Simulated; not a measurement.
For 1T (CdI2-type) HfS₂, PBE-D3(BJ) (PAW) gives:

```
Property                          Value
------------------------------  -------
equilibrium lattice constant a  3.606 Å
lattice parameter c             5.769 Å
```

Question: What does HSE06-D3(BJ) (PAW) give for the same quantities?

Answer: 
- lattice constant a: 3.598 Å (decreases by 0.2 %)
- lattice parameter c: 5.684 Å (shrinks by 1.5 %)

For comparison: lattice constant a 3.635 Å (measured, temperature not stated, no zero-point or thermal correction; as tabulated in Björkman (2014), arXiv:1406.2436); lattice parameter c 5.83 Å (measured, temperature not stated, zero-point anharmonic expansion removed (computed with revB86b-DF2); no thermal correction; as tabulated in Björkman (2014), arXiv:1406.2436).

Changes are worked out from the printed values.

Unless a cell is named, each level is at its own relaxed cell (PBE-D3(BJ) 21.65, HSE06-D3(BJ) 21.24 Å³/atom).

Levels without +SOC leave out spin–orbit coupling, which shifts energies and cells of such heavy elements.

The program's density-functional and Hartree–Fock values are scalar-relativistic unless marked +SOC, with PAW data made under PBE.
